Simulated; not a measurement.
**AlSi (doublet): one geometry, many settings at distance Si1–Al2 = 3.245 Å**

Aim: run AlSi (doublet) at one geometry under a spread of methods and options, and see what each costs and gives.

Program: an electronic-structure code, Gaussian basis. Level of theory: the settings change from run to run. These are calculated values, not measurements.

38 further runs of the same task are left out: 3 for a known fault of the program, 31 that didn't finish, 4 set aside as unsound or not needed.

### Step 1. The system

The geometry derives from a PBE0/def2-TZVP stationary point (not a proven minimum). One bond is set to the value named and the two fragments are kept rigid.

2 atoms, charge 0, spin multiplicity 2.

Atoms are counted from 1 here; the program's logs count them from 0.

No contacts short enough for the rule that draws bonds.

### Step 2. CASCI(3,7)/def2-SVP

Input file in.yaml:

```yaml
crystal:
  periodic: [false, false, false]
  atoms:
    - {symbol: Si, position_ang: [0.000000, 0.000000, 0.000000]}
    - {symbol: Al, position_ang: [0.000000, 0.000000, 3.245000]}
basis:
  gaussian: {orbitals: def2-SVP}
magnetization: {spin_polarized: false, initial_magnetization: 1}
correlation: {active_space: {window: {electrons: 3, orbitals: 7}, fixed_orbitals: true, states: [{multiplicity: 2, weights: [1, 1, 1, 0.5]}], root: 1}}
```

On the command line:

```sh
$ dft run in.yaml --threads 1 --pin off --events-out ev --progress --plain --max-ram 2393MiB
```

Standard output:

```text
Functional definition: HF
  name "HF"
  cite "Fock, Z. Phys. 61, 126 (1930) doi:10.1007/BF01340294"
  parent pbe
  exchange = exact_x
  correlation = 0
507 factors; integrals over basis functions are off by at most 2.2e-7 eV
mean field evaluation 1: about -14436.4509 eV, gradient 4.8e0 eV
mean field evaluation 2: about -14436.4563 eV, gradient 4.8e0 eV
mean field evaluation 4: about -14436.7869 eV, gradient 8.7e-1 eV
mean field evaluation 8: about -14436.7972 eV, gradient 2.3e-1 eV
mean field evaluation 16: about -14428.0905 eV, gradient 1.9e1 eV
mean field evaluation 32: about -14435.7807 eV, gradient 1.6e0 eV
mean field evaluation 64: about -14435.9103 eV, gradient 4.9e-1 eV
mean field evaluation 96: about -14428.8285 eV, gradient 1.9e1 eV
mean field evaluation 128: about -14436.7956 eV, gradient 2.3e-1 eV
mean field evaluation 160: about -14435.8534 eV, gradient 1.2e-1 eV
mean field -14436.79796008 eV, -530.5425394198 hartree, gradient 2.7e-6 eV, S^2 0.750000; 14 other end points of the search recorded, 0 dependent functions left out
reference -14436.79796008 eV, -530.5425394198 hartree; 14, 13 occupied and 22, 23 virtual orbitals, 507 factors
state -14437.25157570 eV, -530.5592094866 hartree
state -14437.09093674 eV, -530.5533061134 hartree
state -14436.65425535 eV, -530.5372583684 hartree
state -14436.61687173 eV, -530.5358845458 hartree
Total energy: -14437.09093674 eV, -530.5533061134 hartree
```

Wall time 8.5 s (1 thread of AMD EPYC, shared host).

From the report: 36 determinants; active occupations (of the averaged states) 1.47, 0.76, 0.60, 0.08, 0.05, 0.04, 0.00.

### Step 3. NEVPT2(5,7)/6-31++G**

Input file in.yaml:

```yaml
crystal:
  periodic: [false, false, false]
  atoms:
    - {symbol: Si, position_ang: [0.000000, 0.000000, 0.000000]}
    - {symbol: Al, position_ang: [0.000000, 0.000000, 3.245000]}
basis:
  gaussian: {orbitals: "6-31++G**"}
magnetization: {spin_polarized: false, initial_magnetization: 1}
correlation: {method: sc_nevpt2, electrons: valence, active_space: {window: {electrons: 5, orbitals: 7}}}
```

Launched as before.

Standard output:

```text
Functional definition: HF
  name "HF"
  cite "Fock, Z. Phys. 61, 126 (1930) doi:10.1007/BF01340294"
  parent pbe
  exchange = exact_x
  correlation = 0
370 factors; integrals over basis functions are off by at most 2.2e-4 eV
mean field evaluation 1: about -14440.3597 eV, gradient 5.0e0 eV
mean field evaluation 2: about -14440.3651 eV, gradient 5.0e0 eV
mean field evaluation 4: about -14440.7560 eV, gradient 1.1e0 eV
mean field evaluation 8: about -14440.7751 eV, gradient 2.9e-1 eV
mean field evaluation 16: about -14437.0621 eV, gradient 1.4e1 eV
mean field evaluation 32: about -14439.2315 eV, gradient 1.2e-6 eV
mean field evaluation 64: about -14440.7767 eV, gradient 9.2e-5 eV
mean field evaluation 96: about -14440.7749 eV, gradient 3.2e-1 eV
mean field evaluation 128: about -14439.4109 eV, gradient 6.1e0 eV
mean field evaluation 160: about -14439.0272 eV, gradient 5.0e0 eV
mean field -14440.77671559 eV, -530.6887559879 hartree, gradient 1.3e-6 eV, S^2 0.750000; 14 other end points of the search recorded, 0 dependent functions left out
reference -14440.77671559 eV, -530.6887559879 hartree; 14, 13 occupied and 32, 33 virtual orbitals, 370 factors
state -14442.22798947 eV, -530.7420893194 hartree
state -14442.22798947 eV, -530.7420893194 hartree; corrected -14443.85443892 eV, -530.8018602341 hartree
Total energy: -14443.85443892 eV, -530.8018602341 hartree
```

Wall time 41 s (1 thread of AMD EPYC, shared host).

From the report: 363 determinants; active occupations 1.93, 1.85, 1.00, 0.12, 0.05, 0.05, 0.01.

### Step 4. CISD/pcseg-2

Input file in.yaml:

```yaml
crystal:
  periodic: [false, false, false]
  atoms:
    - {symbol: Si, position_ang: [0.000000, 0.000000, 0.000000]}
    - {symbol: Al, position_ang: [0.000000, 0.000000, 3.245000]}
basis:
  gaussian: {orbitals: pcseg-2}
magnetization: {spin_polarized: false, initial_magnetization: 1}
correlation: {active_space: {ras: {orbitals: [3, 1, 54], electrons: 7, max_holes: 2, max_particles: 2}, fixed_orbitals: true}}
output: {forces: true}
```

The command is unchanged.

Standard output:

```text
Functional definition: HF
  name "HF"
  cite "Fock, Z. Phys. 61, 126 (1930) doi:10.1007/BF01340294"
  parent pbe
  exchange = exact_x
  correlation = 0
438 factors; integrals over basis functions are off by at most 6.0e-4 eV
mean field evaluation 1: about -14441.1486 eV, gradient 5.5e0 eV
mean field evaluation 2: about -14441.1531 eV, gradient 5.5e0 eV
mean field evaluation 4: about -14441.5222 eV, gradient 1.2e0 eV
mean field evaluation 8: about -14441.5394 eV, gradient 3.3e-1 eV
mean field evaluation 16: about -14441.5412 eV, gradient 3.0e-6 eV
mean field evaluation 32: about -14440.0088 eV, gradient 2.2e-3 eV
mean field evaluation 64: about -14441.4649 eV, gradient 1.8e0 eV
mean field evaluation 96: about -14440.7364 eV, gradient 2.1e-2 eV
mean field evaluation 128: about -14440.7422 eV, gradient 4.9e0 eV
mean field evaluation 160: about -14440.7364 eV, gradient 2.0e-4 eV
mean field evaluation 192: about -14441.5410 eV, gradient 1.0e-1 eV
mean field -14441.54122631 eV, -530.7168512385 hartree, gradient 3.0e-6 eV, S^2 0.750000; 14 other end points of the search recorded, 0 dependent functions left out
reference -14441.54122631 eV, -530.7168512385 hartree; 14, 13 occupied and 54, 55 virtual orbitals, 438 factors
state -14445.08369044 eV, -530.8470343942 hartree
the calculation of the forces begins
Total energy: -14445.08369044 eV, -530.8470343942 hartree
Atom 0 at     0.000000     0.000000     0.000000 Å, force     0.000000     0.000000     1.206400 eV/Å
Atom 1 at     0.000000     0.000000     3.245000 Å, force    -0.000000     0.000000    -1.206400 eV/Å
Dipole moment:     0.000000     0.000000     0.456667 e Å
```

Run time: 33 s. Hardware: 1 thread of AMD EPYC, shared host; peak memory 0.46 GiB.

From the report: 19,586 determinants.

### Step 5. NEVPT4(SD)(1,7)/def2-SVP

Input file in.yaml:

```yaml
crystal:
  periodic: [false, false, false]
  atoms:
    - {symbol: Si, position_ang: [0.000000, 0.000000, 0.000000]}
    - {symbol: Al, position_ang: [0.000000, 0.000000, 3.245000]}
basis:
  gaussian: {orbitals: def2-SVP}
magnetization: {spin_polarized: false, initial_magnetization: 1}
correlation: {method: fic_nevpt4_sd, electrons: valence, active_space: {window: {electrons: 1, orbitals: 7}, states: [{multiplicity: 2, weights: [0.5, 1]}], root: 0}}
```

Same command.

Standard output:

```text
Functional definition: HF
  name "HF"
  cite "Fock, Z. Phys. 61, 126 (1930) doi:10.1007/BF01340294"
  parent pbe
  exchange = exact_x
  correlation = 0
507 factors; integrals over basis functions are off by at most 2.2e-7 eV
mean field evaluation 1: about -14436.4509 eV, gradient 4.8e0 eV
mean field evaluation 2: about -14436.4563 eV, gradient 4.8e0 eV
mean field evaluation 4: about -14436.7869 eV, gradient 8.7e-1 eV
mean field evaluation 8: about -14436.7972 eV, gradient 2.3e-1 eV
mean field evaluation 16: about -14428.0905 eV, gradient 1.9e1 eV
mean field evaluation 32: about -14435.7807 eV, gradient 1.6e0 eV
mean field evaluation 64: about -14435.9103 eV, gradient 4.9e-1 eV
mean field evaluation 96: about -14428.8285 eV, gradient 1.9e1 eV
mean field evaluation 128: about -14436.7956 eV, gradient 2.3e-1 eV
mean field evaluation 160: about -14435.8534 eV, gradient 1.2e-1 eV
mean field -14436.79796008 eV, -530.5425394198 hartree, gradient 2.7e-6 eV, S^2 0.750000; 14 other end points of the search recorded, 0 dependent functions left out
reference -14436.79796008 eV, -530.5425394198 hartree; 14, 13 occupied and 22, 23 virtual orbitals, 507 factors
state -14436.79723823 eV, -530.5425128924 hartree
state -14436.79723823 eV, -530.5425128924 hartree
state -14436.79723823 eV, -530.5425128924 hartree; corrected -14440.28205871 eV, -530.6705776828 hartree
state -14436.79723823 eV, -530.5425128924 hartree; corrected -14440.28205871 eV, -530.6705776828 hartree
an earlier search ended where averaged states of different weights were degenerate, so these states were given the mean of their weights and the orbitals were optimised with it
WARN: 5 active orbitals are nearly empty or full. The corrections depend on them more than the energy does, and are more stable in an active space without them
Total energy: -14440.28205871 eV, -530.6705776828 hartree
```

It took 16 s on 1 thread of AMD EPYC, shared host.

From the report: 2 determinants; active occupations (of the averaged states) 0.50, 0.50, 0.00, 0.00, 0.00, 0.00, 0.00. The report marks this result as in doubt.

### Step 6. MRCISD+Q(3,2)/cc-pVDZ

Input file in.yaml:

```yaml
crystal:
  periodic: [false, false, false]
  atoms:
    - {symbol: Si, position_ang: [0.000000, 0.000000, 0.000000]}
    - {symbol: Al, position_ang: [0.000000, 0.000000, 3.245000]}
basis:
  gaussian: {orbitals: cc-pVDZ}
magnetization: {spin_polarized: false, initial_magnetization: 1}
correlation: {method: fic_mrcisd_q, electrons: outside_noble_gas, active_space: {window: {electrons: 3, orbitals: 2}}}
scf: {lower_state_search: full}
```

Launched as before.

Standard output:

```text
Functional definition: HF
  name "HF"
  cite "Fock, Z. Phys. 61, 126 (1930) doi:10.1007/BF01340294"
  parent pbe
  exchange = exact_x
  correlation = 0
367 factors; integrals over basis functions are off by at most 8.8e-4 eV
mean field evaluation 1: about -14441.3320 eV, gradient 4.8e0 eV
mean field evaluation 2: about -14441.3479 eV, gradient 4.9e0 eV
mean field evaluation 4: about -14441.6931 eV, gradient 9.2e-1 eV
mean field evaluation 8: about -14441.7069 eV, gradient 2.5e-1 eV
mean field evaluation 16: about -14433.3905 eV, gradient 2.0e1 eV
mean field evaluation 32: about -14440.1025 eV, gradient 2.9e-6 eV
mean field evaluation 64: about -14440.8254 eV, gradient 5.8e-2 eV
mean field evaluation 96: about -14440.9567 eV, gradient 4.4e0 eV
mean field evaluation 128: about -14437.3977 eV, gradient 5.3e0 eV
mean field evaluation 160: about -14439.8859 eV, gradient 4.6e0 eV
mean field evaluation 192: about -14440.0075 eV, gradient 1.1e1 eV
mean field evaluation 224: about -14441.6740 eV, gradient 4.1e-1 eV
mean field evaluation 256: about -14441.6694 eV, gradient 4.6e-1 eV
mean field -14441.70804600 eV, -530.7229817494 hartree, gradient 2.7e-6 eV, S^2 0.750000; 19 other end points of the search recorded, 0 dependent functions left out
reference -14441.70804600 eV, -530.7229817494 hartree; 14, 13 occupied and 22, 23 virtual orbitals, 367 factors
state -14441.70804600 eV, -530.7229817494 hartree
contracted CI cycle   1: correlation 0.00000000 eV, 0.0000000000 hartree, residual 1.00e1 eV
contracted CI cycle   2: correlation -3.31353424 eV, -0.1217701374 hartree, residual 1.82e0 eV
contracted CI cycle   3: correlation -3.46918265 eV, -0.1274901107 hartree, residual 6.46e-1 eV
contracted CI cycle   4: correlation -3.48701632 eV, -0.1281454860 hartree, residual 2.41e-1 eV
contracted CI cycle   5: correlation -3.48964874 eV, -0.1282422257 hartree, residual 1.08e-1 eV
contracted CI cycle   6: correlation -3.49017162 eV, -0.1282614412 hartree, residual 4.77e-2 eV
contracted CI cycle   7: correlation -3.49029295 eV, -0.1282659003 hartree, residual 3.15e-2 eV
contracted CI cycle   8: correlation -3.49035423 eV, -0.1282681519 hartree, residual 2.19e-2 eV
contracted CI cycle   9: correlation -3.49037695 eV, -0.1282689870 hartree, residual 1.01e-2 eV
contracted CI cycle  10: correlation -3.49038066 eV, -0.1282691234 hartree, residual 3.71e-3 eV
contracted CI cycle  11: correlation -3.49038129 eV, -0.1282691466 hartree, residual 1.78e-3 eV
contracted CI cycle  12: correlation -3.49038144 eV, -0.1282691522 hartree, residual 7.55e-4 eV
state -14441.70804600 eV, -530.7229817494 hartree; corrected -14445.73826115 eV, -530.8710894243 hartree
WARN: 1 active orbitals are nearly empty or full. The corrections depend on them more than the energy does, and are more stable in an active space without them
Total energy: -14445.73826115 eV, -530.8710894243 hartree
```

Run time: 14 s. Hardware: 1 thread of AMD EPYC, shared host.

From the report: 1 determinant; active occupations 2.00, 1.00. The report marks this result as in doubt.

### Step 7. BCCD(T) on ROHF/6-31G*

Input file in.yaml:

```yaml
crystal:
  periodic: [false, false, false]
  atoms:
    - {symbol: Si, position_ang: [0.000000, 0.000000, 0.000000]}
    - {symbol: Al, position_ang: [0.000000, 0.000000, 3.245000]}
basis:
  gaussian: {orbitals: "6-31G*", point_charges: [{charge: 1.00, position_ang: [3.043, -0.435, -0.950]}]}
magnetization: {spin_polarized: false, initial_magnetization: 1}
correlation: {method: bccd_t, electrons: valence}
scf: {omitted_lower_state_checks: [cluster_reference]}
output: {forces: true}
```

Same command.

Standard output:

```text
Functional definition: HF
  name "HF"
  cite "Fock, Z. Phys. 61, 126 (1930) doi:10.1007/BF01340294"
  parent pbe
  exchange = exact_x
  correlation = 0
these checks for a lower state are left out or cut short: cluster_reference
330 factors; integrals over basis functions are off by at most 3.1e-4 eV
mean field evaluation 1: about -14440.8707 eV, gradient 7.6e0 eV
mean field evaluation 2: about -14440.8854 eV, gradient 7.6e0 eV
mean field evaluation 4: about -14441.6414 eV, gradient 9.2e-1 eV
mean field evaluation 8: about -14441.7097 eV, gradient 4.5e-1 eV
mean field evaluation 16: about -14441.8183 eV, gradient 1.9e-1 eV
mean field evaluation 32: about -14438.5713 eV, gradient 8.9e0 eV
mean field evaluation 64: about -14440.5707 eV, gradient 3.5e0 eV
mean field evaluation 96: about -14440.3912 eV, gradient 3.9e-2 eV
mean field evaluation 128: about -14441.6247 eV, gradient 9.2e-1 eV
mean field -14441.82547176 eV, -530.7272970661 hartree, gradient 2.7e-6 eV, S^2 0.750000; 11 other end points of the search recorded, 0 dependent functions left out
10 core orbitals not correlated: weight in the atoms' cores, before any rotation towards them, 1.000 or more for the frozen orbitals, at most 0.000 for the correlated occupied ones
reference -14441.82547176 eV, -530.7272970661 hartree; 4, 3 occupied and 24, 25 virtual orbitals, 330 factors
second order -2.35669395 eV of doubles, -0.04009250 eV of singles
cycle   1  -2.96182318 eV  change   -5.6e-1 eV  update   9.0e-2
cycle   2  -3.24899492 eV  change   -2.9e-1 eV  update   4.1e-2
cycle   3  -3.27828937 eV  change   -2.9e-2 eV  update   1.7e-2
cycle   4  -3.27943661 eV  change   -1.1e-3 eV  update   8.6e-3
cycle   5  -3.28186169 eV  change   -2.4e-3 eV  update   5.1e-3
cycle   6  -3.28008955 eV  change    1.8e-3 eV  update   2.9e-3
cycle   7  -3.28003954 eV  change    5.0e-5 eV  update   1.9e-3
cycle   8  -3.28129953 eV  change   -1.3e-3 eV  update   1.5e-3
cycle   9  -3.28125339 eV  change    4.6e-5 eV  update   1.2e-3
cycle  10  -3.28137097 eV  change   -1.2e-4 eV  update   1.1e-3
cycle  11  -3.28154232 eV  change   -1.7e-4 eV  update   8.8e-4
cycle  12  -3.28177266 eV  change   -2.3e-4 eV  update   5.1e-4
cycle  13  -3.28162083 eV  change    1.5e-4 eV  update   2.9e-4
cycle  14  -3.28158703 eV  change    3.4e-5 eV  update   1.5e-4
cycle  15  -3.28167807 eV  change   -9.1e-5 eV  update   8.3e-5
cycle  16  -3.28169501 eV  change   -1.7e-5 eV  update   4.3e-5
cycle  17  -3.28171197 eV  change   -1.7e-5 eV  update   2.3e-5
cycle  18  -3.28169611 eV  change    1.6e-5 eV  update   1.3e-5
cycle  19  -3.28168665 eV  change    9.5e-6 eV  update   6.4e-6
cycle  20  -3.28168803 eV  change   -1.4e-6 eV  update   3.6e-6
cycle  21  -3.28168974 eV  change   -1.7e-6 eV  update   2.2e-6
cycle  22  -3.28169012 eV  change   -3.9e-7 eV  update   1.1e-6
cycle  23  -3.28169005 eV  change    7.2e-8 eV  update   6.4e-7
cycle  24  -3.28169021 eV  change   -1.6e-7 eV  update   3.2e-7
cycle  25  -3.28169007 eV  change    1.4e-7 eV  update   1.7e-7
perturbative correction -0.11450229 eV, -0.0042078814 hartree
the calculation of the forces begins
mean field evaluation 160: about -14441.8077 eV, gradient 2.5e-1 eV
Total energy: -14445.22166411 eV, -530.8521048332 hartree
Atom 0 at     0.000000     0.000000     0.000000 Å, force     1.165300    -0.166581     0.894516 eV/Å
Atom 1 at     0.000000     0.000000     3.245000 Å, force    -0.209963     0.030015    -0.968863 eV/Å
Dipole moment:    -0.392692     0.056136     1.235779 e Å
Checks for a lower state left out: cluster_reference
```

Run time: 11 s. Hardware: 1 thread of AMD EPYC, shared host.

From the report: correlation -3.3962 eV; largest double amplitude 0.09.

### Step 8. The runs in one table

 † marks a result that the program doubts.

```
                                                 level         correlated  functions  energy (eV)   time
    CASCI(3,7)/def2-SVP (excited root 1 of an average)                            36  -14437.0909  8.5 s
                                 NEVPT2(5,7)/6-31++G**            valence         46  -14443.8544   41 s
                                          CISD/pcseg-2  outside noble gas         68  -14445.0837   33 s
NEVPT4(SD)(1,7)/def2-SVP (lowest root of an average) †            valence         36  -14440.2821   16 s
                               MRCISD+Q(3,2)/cc-pVDZ †  outside noble gas         36  -14445.7383   14 s
        BCCD(T) on ROHF/6-31G* (beside a point charge)            valence         38  -14445.2217   11 s
```

### Step 9. Results

| quantity | value |
| --- | --- |
| runs | 6 |
| quickest | CASCI(3,7)/def2-SVP (excited root 1 of an average), 8.5 s |
| slowest | NEVPT2(5,7)/6-31++G**, 41 s |

**Reading.** Total energies in different bases, with other cores or another treatment of relativity can't be set against each other. NEVPT2(5,7)/6-31++G** took 5 times as long as CASCI(3,7)/def2-SVP (excited root 1 of an average); the jobs differ in more than the method.
